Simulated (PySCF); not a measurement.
**SiN⁻ at other levels of theory**

Aim: see what other levels and later steps give for SiN⁻.

The runs use PySCF 2.14.0; method and basis as typed in the scripts.

## 1. Starting geometry

SiN⁻: 2 atoms, charge -1, spin multiplicity 1.

Bond lengths: Si1–N2 1.683 Å.

## 2. Base script

The input, input.py:

```python
from pyscf import gto, dft

mol = gto.M(
    atom='Si 0 0 0; N 0 0 1.683',
    basis='crenbl',
    ecp={'Si': 'crenbl', 'N': 'crenbl'},
    charge=-1,
    spin=0,
    verbose=4,
)
mf = dft.RKS(mol, xc='b3pw91')
mf.kernel()
mf.mulliken_pop()
mf.dip_moment()
print('orbital energies (hartree):', mf.mo_energy[..., max(0, mol.nelec[1]-3):mol.nelec[0]+3].round(4))
```

Command:

```
OMP_NUM_THREADS=1 python input.py
```

Standard output (excerpt; [...] marks lines left out):

```text
[lines on the frontier levels of each cycle are left out]
PySCF version 2.14.0

[INPUT] verbose = 4
[INPUT] num. atoms = 2
[INPUT] num. electrons = 10
[INPUT] charge = -1
[INPUT] spin (= nelec alpha-beta = 2S) = 0
[INPUT] symmetry False subgroup None
[INPUT] Mole.unit = angstrom
[INPUT] Symbol           X                Y                Z      unit          X                Y                Z       unit  Magmom
[INPUT]  1 Si     0.000000000000   0.000000000000   0.000000000000 AA    0.000000000000   0.000000000000   0.000000000000 Bohr   0.0
[INPUT]  2 N      0.000000000000   0.000000000000   1.683000000000 AA    0.000000000000   0.000000000000   3.180409067643 Bohr   0.0

nuclear repulsion = 6.28849923850267
number of shells = 16
number of NR pGTOs = 32
number of NR cGTOs = 32
basis = crenbl
ecp = {'Si': 'crenbl', 'N': 'crenbl'}

******** <class 'pyscf.dft.rks.RKS'> ********
method = RKS
initial guess = minao
damping factor = 0
level_shift factor = 0
DIIS = <class 'pyscf.scf.diis.CDIIS'>
diis_start_cycle = 1
diis_space = 8
diis_damp = 0
SCF conv_tol = 1e-09
SCF conv_tol_grad = None
SCF max_cycles = 50
direct_scf = True
direct_scf_tol = 1e-13
XC library pyscf.dft.libxc version 7.0.0
    S. Lehtola, C. Steigemann, M. J.T. Oliveira, and M. A.L. Marques.,  SoftwareX 7, 1–5 (2018)
XC functionals = b3pw91
    A. D. Becke.,  J. Chem. Phys. 98, 5648 (1993)
radial grids:
    Treutler-Ahlrichs [JCP 102, 346 (1995); DOI:10.1063/1.469408] (M4) radial grids

becke partition: Becke, JCP 88, 2547 (1988); DOI:10.1063/1.454033
pruning grids: <function nwchem_prune>
grids dens level: 3
symmetrized grids: False
atomic radii adjust function: <function treutler_atomic_radii_adjust>
small_rho_cutoff = 0
Set gradient conv threshold to 3.16228e-05
Initial guess from minao.
tot grids = 33088
init E= -6.20857214710161
cycle= 1 E= -13.4281281003766  delta_E= -7.22  |g|= 1.04  |ddm|=    2
cycle= 2 E= -10.5265066238926  delta_E=  2.9  |g|= 2.36  |ddm|= 16.8
cycle= 3 E= -13.6651466433062  delta_E= -3.14  |g|=  0.5  |ddm|= 16.5
cycle= 4 E= -13.7511759931206  delta_E= -0.086  |g|= 0.117  |ddm|= 0.597
cycle= 5 E= -13.7529462991685  delta_E= -0.00177  |g|= 0.073  |ddm|= 0.168
cycle= 6 E= -13.7539705378157  delta_E= -0.00102  |g|= 0.0427  |ddm|= 0.0338
cycle= 7 E= -13.7544530393864  delta_E= -0.000483  |g|= 0.0112  |ddm|= 0.0296
cycle= 8 E= -13.754489037435  delta_E= -3.6e-05  |g|= 0.000236  |ddm|= 0.0112
cycle= 9 E= -13.7544890539023  delta_E= -1.65e-08  |g|= 1.93e-05  |ddm|= 0.000414
cycle= 10 E= -13.7544890540058  delta_E= -1.03e-10  |g|= 4.06e-06  |ddm|= 3.64e-05
Extra cycle  E= -13.7544890539198  delta_E= 8.6e-11  |g|= 1.82e-05  |ddm|= 1.88e-05
converged SCF energy = -13.7544890539198
 ** Mulliken pop  **
pop of  0 Si 3s           0.00001
pop of  0 Si 4s          -0.16418
pop of  0 Si 5s           1.05554
pop of  0 Si 6s           1.01915
pop of  0 Si 3px         -0.00021
pop of  0 Si 3py         -0.00021
pop of  0 Si 3pz         -0.00041
pop of  0 Si 4px         -0.00302
pop of  0 Si 4py         -0.00302
pop of  0 Si 4pz         -0.00446
pop of  0 Si 5px          0.31483
pop of  0 Si 5py          0.31483
pop of  0 Si 5pz          0.49765
pop of  0 Si 6px          0.48507
pop of  0 Si 6py          0.48507
pop of  0 Si 6pz          0.20497
pop of  1 N 2s           -0.05784
pop of  1 N 3s            0.93353
pop of  1 N 4s            0.31400
pop of  1 N 5s            0.76156
pop of  1 N 2px           0.01580
pop of  1 N 2py           0.01580
pop of  1 N 2pz           0.02313
pop of  1 N 3px           0.18043
pop of  1 N 3py           0.18043
pop of  1 N 3pz           0.25721
pop of  1 N 4px           0.47186
pop of  1 N 4py           0.47186
pop of  1 N 4pz           0.68637
pop of  1 N 5px           0.53524
pop of  1 N 5py           0.53524
pop of  1 N 5pz           0.47378
 ** Mulliken atomic charges  **
charge of    0Si =     -0.20160
charge of    1N =     -0.79840

WARN: System has nonzero charge -1; the dipole moment is origin-dependent.
Location of origin: [0. 0. 0.]

Dipole moment(X, Y, Z, Debye): -0.00000, -0.00000, -4.83070
orbital energies (hartree): [-0.0159 -0.0159 -0.011   0.1792  0.1792  0.2695]
```

Run time: 1.3 s. Hardware: 1 thread of Arm Neoverse V1, shared host; peak memory 0.15 GiB.

Base result: E(SCF) = -13.754489 Eh, 10 cycles.

The bond length is a typed value, not an optimised one. The dipole of an ion depends on the origin.

## 3. Polarisability

Edit 1 changes step after the SCF: analyze → polarizability.

input.py, as its differences from that of step 2:

```diff
@@ -1,2 +1,3 @@
 from pyscf import gto, dft
+from pyscf.prop.polarizability import rhf as pol
 
@@ -12,3 +13,4 @@
 mf.kernel()
-mf.mulliken_pop()
+print('polarizability (a.u.)')
+print(pol.Polarizability(mf).polarizability().round(4))
 mf.dip_moment()
```

Command:

```
OMP_NUM_THREADS=1 python input.py
```

Standard output:

```text
PySCF version 2.14.0

[INPUT] verbose = 4
[INPUT] num. atoms = 2
[INPUT] num. electrons = 10
[INPUT] charge = -1
[INPUT] spin (= nelec alpha-beta = 2S) = 0
[INPUT] symmetry False subgroup None
[INPUT] Mole.unit = angstrom
[INPUT] Symbol           X                Y                Z      unit          X                Y                Z       unit  Magmom
[INPUT]  1 Si     0.000000000000   0.000000000000   0.000000000000 AA    0.000000000000   0.000000000000   0.000000000000 Bohr   0.0
[INPUT]  2 N      0.000000000000   0.000000000000   1.683000000000 AA    0.000000000000   0.000000000000   3.180409067643 Bohr   0.0

nuclear repulsion = 6.28849923850267
number of shells = 16
number of NR pGTOs = 32
number of NR cGTOs = 32
basis = crenbl
ecp = {'Si': 'crenbl', 'N': 'crenbl'}

******** <class 'pyscf.dft.rks.RKS'> ********
method = RKS
initial guess = minao
damping factor = 0
level_shift factor = 0
DIIS = <class 'pyscf.scf.diis.CDIIS'>
diis_start_cycle = 1
diis_space = 8
diis_damp = 0
SCF conv_tol = 1e-09
SCF conv_tol_grad = None
SCF max_cycles = 50
direct_scf = True
direct_scf_tol = 1e-13
XC library pyscf.dft.libxc version 7.0.0
    S. Lehtola, C. Steigemann, M. J.T. Oliveira, and M. A.L. Marques.,  SoftwareX 7, 1–5 (2018)
XC functionals = b3pw91
    A. D. Becke.,  J. Chem. Phys. 98, 5648 (1993)
radial grids:
    Treutler-Ahlrichs [JCP 102, 346 (1995); DOI:10.1063/1.469408] (M4) radial grids

becke partition: Becke, JCP 88, 2547 (1988); DOI:10.1063/1.454033
pruning grids: <function nwchem_prune>
grids dens level: 3
symmetrized grids: False
atomic radii adjust function: <function treutler_atomic_radii_adjust>
small_rho_cutoff = 0
Set gradient conv threshold to 3.16228e-05
Initial guess from minao.
tot grids = 33088
init E= -6.20857214710161
  HOMO = -0.282536073483974  LUMO = -0.0943262915047973  gap/eV = 5.12145
cycle= 1 E= -13.4281281003766  delta_E= -7.22  |g|= 1.04  |ddm|=    2
  HOMO = 0.238234751095349  LUMO = 0.353311982817777  gap/eV = 3.13141
cycle= 2 E= -10.5265066238926  delta_E=  2.9  |g|= 2.36  |ddm|= 16.8
  HOMO = -0.00455756522083572  LUMO = 0.181185543588636  gap/eV = 5.05433
cycle= 3 E= -13.6651466433062  delta_E= -3.14  |g|=  0.5  |ddm|= 16.5
  HOMO = -0.0321431339820109  LUMO = 0.158258092803716  gap/eV = 5.18108
cycle= 4 E= -13.7511759931206  delta_E= -0.086  |g|= 0.117  |ddm|= 0.597
  HOMO = -0.0113095910095862  LUMO = 0.180092846114578  gap/eV = 5.20833
cycle= 5 E= -13.7529462991685  delta_E= -0.00177  |g|= 0.073  |ddm|= 0.168
  HOMO = -0.0140630316284887  LUMO = 0.177175229889962  gap/eV = 5.20386
cycle= 6 E= -13.7539705378157  delta_E= -0.00102  |g|= 0.0427  |ddm|= 0.0338
  HOMO = -0.0113577341577722  LUMO = 0.179140292314937  gap/eV = 5.18372
cycle= 7 E= -13.7544530393864  delta_E= -0.000483  |g|= 0.0112  |ddm|= 0.0296
  HOMO = -0.0109554177489116  LUMO = 0.179233926286155  gap/eV = 5.17532
cycle= 8 E= -13.754489037435  delta_E= -3.6e-05  |g|= 0.000236  |ddm|= 0.0112
  HOMO = -0.0109605383329518  LUMO = 0.179226370454369  gap/eV = 5.17525
cycle= 9 E= -13.7544890539023  delta_E= -1.65e-08  |g|= 1.93e-05  |ddm|= 0.000414
  HOMO = -0.0109540727247801  LUMO = 0.179230006212895  gap/eV = 5.17517
cycle= 10 E= -13.7544890540058  delta_E= -1.03e-10  |g|= 4.06e-06  |ddm|= 3.64e-05
  HOMO = -0.0109528922993729  LUMO = 0.179230657444091  gap/eV = 5.17516
Extra cycle  E= -13.7544890539198  delta_E= 8.6e-11  |g|= 1.82e-05  |ddm|= 1.88e-05
converged SCF energy = -13.7544890539198
polarizability (a.u.)
Isotropic polarizability 33.8742638772
Polarizability anisotropy 25.6750787321
[[25.3159 -0.      0.    ]
 [-0.     25.3159 -0.    ]
 [ 0.     -0.     50.991 ]]

WARN: System has nonzero charge -1; the dipole moment is origin-dependent.
Location of origin: [0. 0. 0.]

Dipole moment(X, Y, Z, Debye): -0.00000, -0.00000, -4.83070
orbital energies (hartree): [-0.0159 -0.0159 -0.011   0.1792  0.1792  0.2695]
```

Wall time 2 s (1 thread of Arm Neoverse V1, shared host); peak memory 0.17 GiB.

Outcome: E(SCF) = -13.754489 Eh (no change), 10 cycles, α(xx, yy, zz) = 25.3, 25.3, 51.0 bohr³.

## 4. Pbe0

Edit 2 changes functional: b3pw91 → pbe0.

input.py, as its differences from that of step 2:

```diff
@@ -10,3 +10,3 @@
 )
-mf = dft.RKS(mol, xc='b3pw91')
+mf = dft.RKS(mol, xc='pbe0')
 mf.kernel()
```

Command:

```
OMP_NUM_THREADS=1 python input.py
```

Standard output:

```text
PySCF version 2.14.0

[INPUT] verbose = 4
[INPUT] num. atoms = 2
[INPUT] num. electrons = 10
[INPUT] charge = -1
[INPUT] spin (= nelec alpha-beta = 2S) = 0
[INPUT] symmetry False subgroup None
[INPUT] Mole.unit = angstrom
[INPUT] Symbol           X                Y                Z      unit          X                Y                Z       unit  Magmom
[INPUT]  1 Si     0.000000000000   0.000000000000   0.000000000000 AA    0.000000000000   0.000000000000   0.000000000000 Bohr   0.0
[INPUT]  2 N      0.000000000000   0.000000000000   1.683000000000 AA    0.000000000000   0.000000000000   3.180409067643 Bohr   0.0

nuclear repulsion = 6.28849923850267
number of shells = 16
number of NR pGTOs = 32
number of NR cGTOs = 32
basis = crenbl
ecp = {'Si': 'crenbl', 'N': 'crenbl'}

******** <class 'pyscf.dft.rks.RKS'> ********
method = RKS
initial guess = minao
damping factor = 0
level_shift factor = 0
DIIS = <class 'pyscf.scf.diis.CDIIS'>
diis_start_cycle = 1
diis_space = 8
diis_damp = 0
SCF conv_tol = 1e-09
SCF conv_tol_grad = None
SCF max_cycles = 50
direct_scf = True
direct_scf_tol = 1e-13
XC library pyscf.dft.libxc version 7.0.0
    S. Lehtola, C. Steigemann, M. J.T. Oliveira, and M. A.L. Marques.,  SoftwareX 7, 1–5 (2018)
XC functionals = pbe0
    C. Adamo and V. Barone.,  J. Chem. Phys. 110, 6158 (1999)
    M. Ernzerhof and G. E. Scuseria.,  J. Chem. Phys. 110, 5029 (1999)
radial grids:
    Treutler-Ahlrichs [JCP 102, 346 (1995); DOI:10.1063/1.469408] (M4) radial grids

becke partition: Becke, JCP 88, 2547 (1988); DOI:10.1063/1.454033
pruning grids: <function nwchem_prune>
grids dens level: 3
symmetrized grids: False
atomic radii adjust function: <function treutler_atomic_radii_adjust>
small_rho_cutoff = 0
Set gradient conv threshold to 3.16228e-05
Initial guess from minao.
tot grids = 33088
init E= -6.14785833588253
  HOMO = -0.280696345377573  LUMO = -0.0893365893199158  gap/eV = 5.20716
cycle= 1 E= -13.4063898287087  delta_E= -7.26  |g|=    1  |ddm|=    2
  HOMO = 0.229666635666384  LUMO = 0.348043764651286  gap/eV = 3.22121
cycle= 2 E= -10.8095516762253  delta_E=  2.6  |g|= 2.31  |ddm|= 14.6
  HOMO = -0.00866147774791182  LUMO = 0.18693474163972  gap/eV = 5.32244
cycle= 3 E= -13.6499676766031  delta_E= -2.84  |g|= 0.42  |ddm|= 14.3
  HOMO = -0.034303128021966  LUMO = 0.169200179222716  gap/eV = 5.53761
cycle= 4 E= -13.7114463344108  delta_E= -0.0615  |g|= 0.0877  |ddm|= 0.487
  HOMO = -0.0177392106335411  LUMO = 0.187240001939343  gap/eV = 5.57777
cycle= 5 E= -13.7127363702004  delta_E= -0.00129  |g|= 0.0457  |ddm|= 0.131
  HOMO = -0.0197122602836444  LUMO = 0.185113151378379  gap/eV = 5.57358
cycle= 6 E= -13.7132080224903  delta_E= -0.000472  |g|= 0.0221  |ddm|= 0.0241
  HOMO = -0.0181376523760149  LUMO = 0.186272833840922  gap/eV = 5.56229
cycle= 7 E= -13.7133385221376  delta_E= -0.00013  |g|= 0.00571  |ddm|= 0.0152
  HOMO = -0.0178929134496872  LUMO = 0.186357427175  gap/eV = 5.55793
cycle= 8 E= -13.7133476697437  delta_E= -9.15e-06  |g|= 0.000381  |ddm|= 0.00579
  HOMO = -0.0178711137161006  LUMO = 0.186365872954165  gap/eV = 5.55757
cycle= 9 E= -13.7133477102976  delta_E= -4.06e-08  |g|= 5.34e-06  |ddm|= 0.000535
  HOMO = -0.0178678927306801  LUMO = 0.186367489038925  gap/eV = 5.55753
cycle= 10 E= -13.7133477103118  delta_E= -1.42e-11  |g|= 2.11e-06  |ddm|= 1.6e-05
  HOMO = -0.0178673742231819  LUMO = 0.186367745646559  gap/eV = 5.55752
Extra cycle  E= -13.7133477102921  delta_E= 1.97e-11  |g|= 8.75e-06  |ddm|= 9.11e-06
converged SCF energy = -13.7133477102921
 ** Mulliken pop  **
pop of  0 Si 3s           0.00000
pop of  0 Si 4s          -0.16319
pop of  0 Si 5s           1.04841
pop of  0 Si 6s           1.02355
pop of  0 Si 3px         -0.00021
pop of  0 Si 3py         -0.00021
pop of  0 Si 3pz         -0.00042
pop of  0 Si 4px         -0.00294
pop of  0 Si 4py         -0.00294
pop of  0 Si 4pz         -0.00437
pop of  0 Si 5px          0.31291
pop of  0 Si 5py          0.31291
pop of  0 Si 5pz          0.49804
pop of  0 Si 6px          0.48430
pop of  0 Si 6py          0.48430
pop of  0 Si 6pz          0.20722
pop of  1 N 2s           -0.05770
pop of  1 N 3s            0.92720
pop of  1 N 4s            0.32865
pop of  1 N 5s            0.75034
pop of  1 N 2px           0.01581
pop of  1 N 2py           0.01581
pop of  1 N 2pz           0.02301
pop of  1 N 3px           0.17894
pop of  1 N 3py           0.17894
pop of  1 N 3pz           0.25429
pop of  1 N 4px           0.47246
pop of  1 N 4py           0.47246
pop of  1 N 4pz           0.68754
pop of  1 N 5px           0.53874
pop of  1 N 5py           0.53874
pop of  1 N 5pz           0.47742
 ** Mulliken atomic charges  **
charge of    0Si =     -0.19736
charge of    1N =     -0.80264

WARN: System has nonzero charge -1; the dipole moment is origin-dependent.
Location of origin: [0. 0. 0.]

Dipole moment(X, Y, Z, Debye):  0.00000, -0.00000, -4.85674
orbital energies (hartree): [-0.022  -0.022  -0.0179  0.1864  0.1864  0.2755]
```

It took 1.2 s on 1 thread of Arm Neoverse V1, shared host.

This run: E(SCF) = -13.713348 Eh, 10 cycles.

## 5. Pbesol

Edit 3 changes functional: b3pw91 → pbesol.

input.py, as its differences from that of step 2:

```diff
@@ -10,3 +10,3 @@
 )
-mf = dft.RKS(mol, xc='b3pw91')
+mf = dft.RKS(mol, xc='pbesol')
 mf.kernel()
```

Command:

```
OMP_NUM_THREADS=1 python input.py
```

Standard output:

```text
PySCF version 2.14.0

[INPUT] verbose = 4
[INPUT] num. atoms = 2
[INPUT] num. electrons = 10
[INPUT] charge = -1
[INPUT] spin (= nelec alpha-beta = 2S) = 0
[INPUT] symmetry False subgroup None
[INPUT] Mole.unit = angstrom
[INPUT] Symbol           X                Y                Z      unit          X                Y                Z       unit  Magmom
[INPUT]  1 Si     0.000000000000   0.000000000000   0.000000000000 AA    0.000000000000   0.000000000000   0.000000000000 Bohr   0.0
[INPUT]  2 N      0.000000000000   0.000000000000   1.683000000000 AA    0.000000000000   0.000000000000   3.180409067643 Bohr   0.0

nuclear repulsion = 6.28849923850267
number of shells = 16
number of NR pGTOs = 32
number of NR cGTOs = 32
basis = crenbl
ecp = {'Si': 'crenbl', 'N': 'crenbl'}

******** <class 'pyscf.dft.rks.RKS'> ********
method = RKS
initial guess = minao
damping factor = 0
level_shift factor = 0
DIIS = <class 'pyscf.scf.diis.CDIIS'>
diis_start_cycle = 1
diis_space = 8
diis_damp = 0
SCF conv_tol = 1e-09
SCF conv_tol_grad = None
SCF max_cycles = 50
direct_scf = True
direct_scf_tol = 1e-13
XC library pyscf.dft.libxc version 7.0.0
    S. Lehtola, C. Steigemann, M. J.T. Oliveira, and M. A.L. Marques.,  SoftwareX 7, 1–5 (2018)
XC functionals = pbesol
    J. P. Perdew, A. Ruzsinszky, G. I. Csonka, O. A. Vydrov, G. E. Scuseria, L. A. Constantin, X. Zhou, and K. Burke.,  Phys. Rev. Lett. 100, 136406 (2008)
    J. P. Perdew, A. Ruzsinszky, G. I. Csonka, O. A. Vydrov, G. E. Scuseria, L. A. Constantin, X. Zhou, and K. Burke.,  Phys. Rev. Lett. 100, 136406 (2008)
radial grids:
    Treutler-Ahlrichs [JCP 102, 346 (1995); DOI:10.1063/1.469408] (M4) radial grids

becke partition: Becke, JCP 88, 2547 (1988); DOI:10.1063/1.454033
pruning grids: <function nwchem_prune>
grids dens level: 3
symmetrized grids: False
atomic radii adjust function: <function treutler_atomic_radii_adjust>
small_rho_cutoff = 0
Set gradient conv threshold to 3.16228e-05
Initial guess from minao.
tot grids = 33088
init E= -6.20040114959359
  HOMO = -0.272785170817796  LUMO = -0.103125990200923  gap/eV = 4.61666
cycle= 1 E= -13.3422531934435  delta_E= -7.14  |g|= 1.07  |ddm|= 1.99
  HOMO = 0.257714350681303  LUMO = 0.35610625302624  gap/eV = 2.67738
cycle= 2 E= -9.57846734948275  delta_E= 3.76  |g|= 2.35  |ddm|= 23.4
  HOMO = 0.0246744122619963  LUMO = 0.167782040869602  gap/eV = 3.89416
cycle= 3 E= -13.4393636375614  delta_E= -3.86  |g|= 0.83  |ddm|= 23.2
  HOMO = -0.027693610236297  LUMO = 0.114621182252566  gap/eV = 3.87258
cycle= 4 E= -13.6637229545552  delta_E= -0.224  |g|= 0.277  |ddm|=  1.1
  HOMO = 0.0303208973224111  LUMO = 0.159682916922997  gap/eV = 3.52012
cycle= 5 E= -13.6745470130757  delta_E= -0.0108  |g|= 0.186  |ddm|= 0.459
  HOMO = 0.0240628440519489  LUMO = 0.15380287645866  gap/eV = 3.53041
cycle= 6 E= -13.6729956361691  delta_E= 0.00155  |g|= 0.198  |ddm|= 0.103
  HOMO = 0.026284091959551  LUMO = 0.156047947724917  gap/eV = 3.53105
cycle= 7 E= -13.6746199219099  delta_E= -0.00162  |g|= 0.184  |ddm|= 0.0312
  HOMO = 0.0328932844727238  LUMO = 0.159151152950635  gap/eV = 3.43565
cycle= 8 E= -13.6840392380065  delta_E= -0.00942  |g|= 0.025  |ddm|= 0.149
  HOMO = 0.0319903962177041  LUMO = 0.158714626836289  gap/eV = 3.44834
cycle= 9 E= -13.6842041004043  delta_E= -0.000165  |g|= 0.00262  |ddm|= 0.0229
  HOMO = 0.0322265857487538  LUMO = 0.158873412754626  gap/eV = 3.44624
cycle= 10 E= -13.6842059532363  delta_E= -1.85e-06  |g|= 0.000502  |ddm|= 0.00281
  HOMO = 0.0322042781416971  LUMO = 0.158860343716026  gap/eV = 3.44649
cycle= 11 E= -13.6842060243771  delta_E= -7.11e-08  |g|= 3.03e-05  |ddm|= 0.0004
  HOMO = 0.0322054772778726  LUMO = 0.158860926298145  gap/eV = 3.44647
cycle= 12 E= -13.6842060246357  delta_E= -2.59e-10  |g|= 4.61e-07  |ddm|= 2.27e-05
  HOMO = 0.032205334768612  LUMO = 0.158860842818532  gap/eV = 3.44647
Extra cycle  E= -13.6842060246335  delta_E= 2.25e-12  |g|= 2.89e-06  |ddm|= 2.46e-06
converged SCF energy = -13.6842060246335
 ** Mulliken pop  **
pop of  0 Si 3s           0.00001
pop of  0 Si 4s          -0.16462
pop of  0 Si 5s           1.05464
pop of  0 Si 6s           1.04080
pop of  0 Si 3px         -0.00021
pop of  0 Si 3py         -0.00021
pop of  0 Si 3pz         -0.00041
pop of  0 Si 4px         -0.00294
pop of  0 Si 4py         -0.00294
pop of  0 Si 4pz         -0.00431
pop of  0 Si 5px          0.31339
pop of  0 Si 5py          0.31339
pop of  0 Si 5pz          0.48899
pop of  0 Si 6px          0.49750
pop of  0 Si 6py          0.49750
pop of  0 Si 6pz          0.20846
pop of  1 N 2s           -0.05759
pop of  1 N 3s            0.93028
pop of  1 N 4s            0.29350
pop of  1 N 5s            0.79726
pop of  1 N 2px           0.01625
pop of  1 N 2py           0.01625
pop of  1 N 2pz           0.02300
pop of  1 N 3px           0.18347
pop of  1 N 3py           0.18347
pop of  1 N 3pz           0.25488
pop of  1 N 4px           0.47194
pop of  1 N 4py           0.47194
pop of  1 N 4pz           0.67055
pop of  1 N 5px           0.52060
pop of  1 N 5py           0.52060
pop of  1 N 5pz           0.46459
 ** Mulliken atomic charges  **
charge of    0Si =     -0.23901
charge of    1N =     -0.76099

WARN: System has nonzero charge -1; the dipole moment is origin-dependent.
Location of origin: [0. 0. 0.]

Dipole moment(X, Y, Z, Debye): -0.00000,  0.00000, -4.57012
orbital energies (hartree): [0.0158 0.0158 0.0322 0.1589 0.1589 0.2488]
```

It took 1.2 s on 1 thread of Arm Neoverse V1, shared host.

Outcome: E(SCF) = -13.684206 Eh, 12 cycles.

(Part 1 of 2 ends here.)
